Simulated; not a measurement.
In DFT-r²SCAN with PAW potentials, Si₂Mo in the MoSi2 or CaC2 type structure (I4/mmm) relaxes to a = 3.202 Å, c = 7.820 Å. Its formation energy from the elements is -0.47 eV/atom, with no fitted shifts.

Electronic character: metallic (no gap).

Measured, for comparison: a (Å) 3.205 [temperature not stated; as given in Orest Pavlosiuk, Przemysław Wojciech Swatek, Jian-Ping Wang et al., Physical review. B. (2022), arXiv:2202.05362] against 3.202; c (Å) 7.845 [temperature not stated; as given in Orest Pavlosiuk, Przemysław Wojciech Swatek, Jian-Ping Wang et al., Physical review. B. (2022), arXiv:2202.05362] against 7.820; ΔH_f (eV/atom) -0.50 [room temperature; 298 K; as given in Amanda Wang, Ryan Kingsbury, Matthew McDermott et al., Scientific Reports (2021), doi:10.1038/s41598-021-94550-5] against -0.47. The calculation is for a static lattice.

Symmetry was held in the r²SCAN relaxation. No spin polarisation was allowed. The references are the lowest solids computed at this level, not always the standard phases. Spin–orbit coupling is left out wherever it is not named.

Potentials: the earlier of the program's two PAW sets. The files were generated under PBE; for other functionals the program regenerates the frozen cores, and for LDA and PBEsol the local potential too.
